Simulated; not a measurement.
Bi2Se3 (R-3m): measured values beside static-lattice DFT from the program (plane waves, PAW), each functional on its own relaxed cell.

Basis and source of the measured values:
- a, c: temperature not stated; as given in Xin Luo, Michael B. Sullivan, Su Ying Quek, Physical Review B (2012), arXiv:1308.1523
- gap: temperature not stated; as given in Sudong Park, Byungki Ryu, Journal of the Korean Physical Society (2016), arXiv:1610.06451
- ΔH_f: room temperature; 298 K; as given in Amanda Wang, Ryan Kingsbury, Matthew McDermott et al., Scientific Reports (2021), doi:10.1038/s41598-021-94550-5

```csv
quantity,measured,r²SCAN+D4
a (Å),?,4.149
c (Å),?,29.471
gap (eV),?,0.68
ΔH_f (eV/atom),?,-0.44
```

Question: What belongs in the gaps?

Answer: 
- a (Å), measured: 4.143
- c (Å), measured: 28.636
- gap (eV), measured: 0.30
- ΔH_f (eV/atom), measured: -0.29

Where the basis is not the static lattice, differences also hold thermal and zero-point effects, which the calculations leave out.

The cell was relaxed under the symmetry of its start. Scalar-relativistic: spin–orbit coupling is off unless named, which matters more the heavier the elements.

Potentials: the earlier of the program's two PAW sets. The files were generated under PBE; for other functionals the program regenerates the frozen cores, and for LDA and PBEsol the local potential too.

The program is a plane-wave DFT code.

Formation energies count from the lowest solids of the elements computed at the same level, not from gases.
